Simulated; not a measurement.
With the unnamed program at the r²SCAN level (PAW), Cu3Au in the Cu3Au type structure (Pm-3m) relaxes to a = 3.736 Å. Cu has 12 nearest neighbours from 2.64 Å (cuboctahedral); Au has 12 nearest neighbours from 2.64 Å (cuboctahedral). Its formation energy from the elements is -0.042 eV/atom, with no fitted shifts.

Electronic character: metallic (no gap). Gap from r²SCAN with spin–orbit coupling: none (metallic).

An equation-of-state fit gives a bulk modulus of 161 GPa. The relaxed-ion elastic constants in GPa are C11 = 202, C12 = 142, C44 = 73.3. The elastic constants imply a Debye temperature near 290 K. The highest mode at Γ lies at 216 cm⁻¹. Bader charges are Cu +0.20, Au -0.59 e.

Measured, for comparison: a (Å) 3.750 [temperature not stated; as given in Niraj K. Nepal, Santosh Adhikari, Jefferson E. Bates et al., Physical review. B. (2019), arXiv:1905.09348] against 3.736; ΔH_f (eV/atom) -0.07 [room temperature; 320 K; as given in Niraj K. Nepal, Santosh Adhikari, Jefferson E. Bates et al., Physical review. B. (2019), arXiv:1905.09348] against -0.04. The calculation is for a static lattice.

The cell was relaxed with r²SCAN under the symmetry of its start. No spin polarisation was allowed. As this level gives no gap, shear constants depend on the k-mesh and smearing (Fermi–Dirac, 0.1 eV here). As this level gives no gap, phonon frequencies hold no LO–TO term and depend on the k-mesh and smearing (Fermi–Dirac, 0.1 eV here). The references are the lowest solids computed at this level, not always the standard phases. Scalar-relativistic: spin–orbit coupling is off unless named, which matters more the heavier the elements.

Potentials: the earlier of the program's two PAW sets. The files were generated under PBE; for other functionals the program regenerates the frozen cores, and for LDA and PBEsol the local potential too.
